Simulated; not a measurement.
# MgSe, first-principles data

MgSe:
```
MgSe
1.0
    0.00000     2.75417     2.75417
    2.75417     0.00000     2.75417
    2.75417     2.75417     0.00000
Mg Se
1 1
Direct
  0.00000   0.00000   0.00000
  0.50000   0.50000   0.50000
```

Space group Fm-3m (No. 225), rock salt; conventional cell a = b = c = 5.5083 Å, α = β = γ = 90.00°.

Method: the unnamed program at the PBE level (PAW). The cell and atoms are relaxed at this level. Other levels are named where they apply.

### Cell and energy

```json
{
 "volume_per_atom": "20.89 Å³",
 "density": "4.10 g/cm³",
 "Formation energy from the elements (no fitted shifts)": "-120 kJ/mol-atom"
}
```

### Electronic structure

```json
{
 "band_gap": "1.77 eV (indirect)",
 "valence_band_maximum": "at Γ",
 "conduction_band_minimum": "at X (3 equivalent valleys)",
 "smallest_direct_gap_on_the_standard_path": "2.40 eV",
 "electron_effective_mass": "0.24, 0.24, 0.48 mₑ (principal values)",
 "Electron effective mass with spin–orbit coupling": "0.24, 0.24, 0.48 mₑ (principal values)",
 "Hole effective mass, band 1 of 3 at the edge": "0.82 along [100], 19 along [110], 2.3 along [111] (mₑ)",
 "Hole effective mass, band 2 of 3 at the edge": "0.82 along [100], 0.82 along [110], 2.3 along [111] (mₑ)",
 "Hole effective mass, band 3 of 3 at the edge": "0.16 along [100], 0.13 along [110], 0.13 along [111] (mₑ)",
 "Hole effective mass with spin–orbit coupling, band 1 of 2 at the edge": "0.79 along [100], 1.6 along [110], 2.2 along [111] (mₑ)",
 "Hole effective mass with spin–orbit coupling, band 2 of 2 at the edge": "0.20 along [100], 0.18 along [110], 0.18 along [111] (mₑ)",
 "HSE06 gap on the PBE cell": "2.62 eV",
 "Gap with spin–orbit coupling": "1.63 eV"
}
```

### Mechanics

```json
{
  "Bulk modulus (Birch–Murnaghan fit)": "60.6 GPa",
  "Pressure derivative B′": "4.1",
  "Elastic constants (relaxed ions, GPa)": "C11 = 114, C12 = 33.9, C44 = 42.4",
  "mechanical_stability": "stable (all eigenvalues of C positive)",
  "hill_bulk_and_shear_moduli": "60.7 and 41.4 GPa",
  "Young's modulus": "101 GPa",
  "Poisson's ratio": "0.22",
  "debye_temperature_from_the_elastic_constants": "380 K"
}
```

### Dielectric response

```json
{
  "Electronic dielectric constant ε∞ (DFPT)": "6.62",
  "Static dielectric constant ε0 (ions relaxed, cell fixed)": "19.8",
  "Born charges (a third of the trace)": "Mg +2.48, Se -2.48 e"
}
```

### Phonons

```json
{
  "Highest zone-centre frequency (without LO–TO term)": "172 cm⁻¹",
  "zone_centre_stability": "no imaginary mode at Γ",
  "dynamical_stability_on_the_path": "stable (no imaginary branch)",
  "zero_point_energy": "29.3 meV/atom",
  "Vibrational entropy at 300 K": "34.4 J/(K·mol of atoms)"
}
```

### Charges

```json
{
 "bader_charges": "Mg +1.64, Se -1.64 e"
}
```

Measured values beside these (the calculation is for a static lattice, so differences also hold thermal and zero-point effects unless the basis says static lattice):

| quantity | measured | PBE | basis and source |
|---|---|---|---|
| a (Å) | 5.460 | 5.508 | room temperature; as given in M J Lucero, T M Henderson, G E Scuseria, Journal of Physics Condensed Matter (2012), arXiv:1111.4515 |
| ΔH_f (eV/atom) | -1.52 | -1.24 | room temperature; 298 K; as given in Yubo Zhang, Daniil A. Kitchaev, Julia Yang et al., npj Computational Materials (2018), doi:10.1038/s41524-018-0065-z |

The cell was relaxed with PBE under the symmetry of its start. The references are the lowest solids computed at this level, not always the standard phases. Spin–orbit coupling is left out wherever it is not named.

Potentials: the later of the program's two PAW sets.
